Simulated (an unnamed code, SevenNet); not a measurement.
2H MoSe2: properties by level of theory

Reference values: lattice constant a 3.289 Å (measured, 300 K, not corrected to a static lattice; as tabulated in arXiv:1605.07067); lattice parameter c 12.927 Å (measured, 300 K, not corrected to a static lattice; as tabulated in arXiv:1605.07067).

```
level (code)      lattice parameter a (Å)  c axis length (Å)
----------------  -----------------------  -----------------
SevenNet-0                          3.327             14.701
LDA (unnamed code)                        3.248             12.742
revPBE (unnamed code)                     3.342             18.953
HSE06 (unnamed code)                          …                  …
PBE0-D4 (unnamed code)                    3.246             12.760
```

What belongs in the gaps?


- HSE06 (unnamed code), lattice parameter a (Å): 3.282
- HSE06 (unnamed code), c axis length (Å): 14.597

Differences from the reference values (errors of the level alone only where the reference is corrected to a static lattice):

```csv
level,lattice constant a (%),lattice parameter c (%)
SevenNet-0,+1.16,+13.7
LDA,-1.25,-1.43
revPBE,+1.61,+47
HSE06,-0.21,+12.9
PBE0-D4,-1.31,-1.29
```

Nearest: lattice constant a, not ranked (reference at room or unstated temperature); lattice parameter c, not ranked (reference at room or unstated temperature).

Machine-learned potentials (SevenNet-0) are trained on DFT data: a solid inside that data is no test of them.

Caveats: LDA has no dispersion term either, though it tends to give short spacings of layers, chains or molecules (LDA); the relaxed cell lies over 5 % above the measured volume, where the layers are weakly bound and c is only loosely determined (SevenNet-0, revPBE, HSE06), so that revPBE's c shows layers that hardly bind rather than a definite spacing; the cell comes from a level without a dispersion term, which matters for the spacing of layers, chains or molecules (revPBE, HSE06, and SevenNet-0 through its PBE training data). The unnamed code's density-functional and Hartree–Fock values are scalar-relativistic unless marked +SOC, with PAW data made under PBE.

The crystal itself was run without spin with LDA, revPBE, HSE06; a magnetic state was not tried in these runs.

Differences are worked out from the printed values.

Computed values are for the static lattice.
